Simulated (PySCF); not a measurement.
# PBE0/STO-3G run of [BH4]− (borohydride)

Aim: the energy change on altering one bond length of [BH4]− (borohydride) at PBE0/STO-3G, from 2 runs. Input form: a Python script.

The calculation is run with PySCF 2.14.0.

10 further runs of the same task are left out: 1 that didn't finish, 9 set aside as unsound or not needed.

## (1) Starting point

The species is [BH4]− (5 atoms), meant as a singlet with charge -1. SMILES: `[BH4-]`. Geometry: relaxed at GFN2-xTB.

Bond lengths: B1–H2 1.228 Å, B1–H3 1.229 Å, B1–H4 1.229 Å, B1–H5 1.229 Å. Angles: H2–B1–H3 109.5°, H2–B1–H4 109.5°, H2–B1–H5 109.5°, H3–B1–H4 109.5°, H3–B1–H5 109.4°, H4–B1–H5 109.5°.

## (2) A single-point energy at PBE0/STO-3G

input.py

```python
from pyscf import gto, dft

mol = gto.M(
    atom='''
B        0.000100       0.000170      -0.000110
H        0.683660       0.997010       0.217690
H        0.726340      -0.988490      -0.067070
H       -0.600410       0.139700      -1.063360
H       -0.809690      -0.148380       0.912850
''',
    verbose=4,
    max_memory=1860,
    basis='sto-3g',
    charge=-1,
)

mf = dft.RKS(mol)
mf.xc = 'pbe0'
mf.grids.level = 5
mf.conv_tol = 1e-10
mf.kernel()
if not mf.converged:
    mf = mf.newton().run(mf.mo_coeff, mf.mo_occ)

e_tot = mf.e_tot
print('E = %.10f Eh' % e_tot)
```

On the command line:

```bash
OMP_NUM_THREADS=1 python input.py
```

Standard output:

```text
PySCF version 2.14.0

[INPUT] num. atoms = 5
[INPUT] num. electrons = 10
[INPUT] charge = -1
[INPUT] spin (= nelec alpha-beta = 2S) = 0
[INPUT] symmetry False subgroup None
[INPUT] Mole.unit = angstrom
[INPUT] Symbol           X                Y                Z      unit          X                Y                Z       unit  Magmom
[INPUT]  1 B      0.000100000000   0.000170000000  -0.000110000000 AA    0.000188972612   0.000321253441  -0.000207869874 Bohr   0.0
[INPUT]  2 H      0.683660000000   0.997010000000   0.217690000000 AA    1.291930162320   1.884075843453   0.411374480057 Bohr   0.0
[INPUT]  3 H      0.726340000000  -0.988490000000  -0.067070000000 AA    1.372583673317  -1.867975376871  -0.126743931175 Bohr   0.0
[INPUT]  4 H     -0.600410000000   0.139700000000  -1.063360000000 AA   -1.134610462450   0.263994739602  -2.009459171818 Bohr   0.0
[INPUT]  5 H     -0.809690000000  -0.148380000000   0.912850000000 AA   -1.530092345799  -0.280397562363   1.725036492809 Bohr   0.0

nuclear repulsion = 10.1953363612639
number of shells = 7
number of NR pGTOs = 27
number of NR cGTOs = 9
basis = sto-3g
ecp = {}

******** <class 'pyscf.dft.rks.RKS'> ********
method = RKS
initial guess = minao
damping factor = 0
level_shift factor = 0
DIIS = <class 'pyscf.scf.diis.CDIIS'>
diis_start_cycle = 1
diis_space = 8
diis_damp = 0
SCF conv_tol = 1e-10
SCF conv_tol_grad = None
SCF max_cycles = 50
direct_scf = True
direct_scf_tol = 1e-13
XC library pyscf.dft.libxc version 7.0.0
    S. Lehtola, C. Steigemann, M. J.T. Oliveira, and M. A.L. Marques.,  SoftwareX 7, 1–5 (2018)
XC functionals = pbe0
radial grids:
    Treutler-Ahlrichs [JCP 102, 346 (1995); DOI:10.1063/1.469408] (M4) radial grids

becke partition: Becke, JCP 88, 2547 (1988); DOI:10.1063/1.454033
pruning grids: <function nwchem_prune>
grids dens level: 5
symmetrized grids: False
atomic radii adjust function: <function treutler_atomic_radii_adjust>
small_rho_cutoff = 0
Set gradient conv threshold to 1e-05
Initial guess from minao.
tot grids = 137320
init E= -26.5200659967622
  HOMO = -0.314987137399025  LUMO = 0.393769637155707  gap/eV = 19.28625
cycle= 1 E= -26.7665029854091  delta_E= -0.246  |g|= 0.213  |ddm|= 2.08
  HOMO = 0.0826502293887606  LUMO = 0.87086712548991  gap/eV = 21.44847
cycle= 2 E= -26.7761875533125  delta_E= -0.00968  |g|= 0.129  |ddm|= 0.484
  HOMO = 0.0613217719046594  LUMO = 0.834906108583372  gap/eV = 21.05030
cycle= 3 E= -26.782196690595  delta_E= -0.00601  |g|= 0.00284  |ddm|= 0.191
  HOMO = 0.0613804763576277  LUMO = 0.835369169827841  gap/eV = 21.06131
cycle= 4 E= -26.7821996498077  delta_E= -2.96e-06  |g|= 7.93e-05  |ddm|= 0.00451
  HOMO = 0.0614019797476796  LUMO = 0.835390231637396  gap/eV = 21.06129
cycle= 5 E= -26.7821996519764  delta_E= -2.17e-09  |g|= 3.69e-07  |ddm|= 0.000117
  HOMO = 0.0614018174601221  LUMO = 0.835390138752015  gap/eV = 21.06129
cycle= 6 E= -26.7821996519765  delta_E= -4.26e-14  |g|= 5.76e-09  |ddm|= 7.57e-07
  HOMO = 0.061401803897153  LUMO = 0.835390137341463  gap/eV = 21.06130
Extra cycle  E= -26.7821996519765  delta_E=    0  |g|= 2.44e-09  |ddm|= 1.11e-08
converged SCF energy = -26.7821996519765
E = -26.7821996520 Eh
```

Run time: 1.4 s. Hardware: 1 thread of Arm Neoverse V1, shared host; peak memory 0.16 GiB.

## (3) The distorted shape at the same level

input.py

```python
from pyscf import gto, dft

mol = gto.M(
    atom='''
B       -0.546753      -0.797309      -0.174352
H        0.683660       0.997010       0.217690
H        0.179487      -1.785969      -0.241312
H       -1.147263      -0.657779      -1.237602
H       -1.356543      -0.945859       0.738608
''',
    charge=-1,
    verbose=3,
    max_memory=1860,
    basis='sto-3g',
)

calc0 = dft.RKS(mol)
calc0.xc = 'pbe0'
calc0.conv_tol = 1e-10
calc0.grids.level = 5
calc0.kernel()
if not calc0.converged:
    calc0 = calc0.newton().run(calc0.mo_coeff, calc0.mo_occ)

e_final = calc0.e_tot
print('Final energy', e_final)
```

On the command line:

```bash
OMP_NUM_THREADS=1 python input.py
```

Standard output:

```text
converged SCF energy = -26.62527271712
Final energy -26.625272717119955
```

Wall time 1.5 s (1 thread of Arm Neoverse V1, shared host); peak memory 0.15 GiB.

## (4) Results

At PBE0/STO-3G:

| quantity | value |
| --- | --- |
| first shape: total energy | -26.78220 Eh |
| first shape: HOMO energy | 1.67 eV |
| first shape: LUMO energy | 22.73 eV |
| first shape: HOMO–LUMO gap (to an unbound level, set by the basis) | 21.06 eV |
| distorted shape: total energy | -26.62527 Eh |
| distorted shape: HOMO energy | 4.24 eV |
| distorted shape: LUMO energy | 11.33 eV |
| distorted shape: HOMO–LUMO gap (to an unbound level, set by the basis) | 7.08 eV |
| energy change with the B1–H2 bond stretched from 1.228 to 2.211 Å | 4.270 eV |

With the B1–H2 bond stretched from 1.228 to 2.211 Å the energy rises by 4.27 eV (98 kcal/mol). The first shape isn't relaxed at this level, so the change isn't measured from a minimum. The minimal basis adds a large error of its own. The HOMO (first shape) lies at positive energy, 1.67 eV; only total energies tell whether the electron is bound. Mulliken charges (distorted shape) run from -0.38 on H2 to -0.14 on B1; they depend strongly on the basis. The HOMO (distorted shape) lies at positive energy, 4.24 eV; only total energies tell whether the electron is bound.
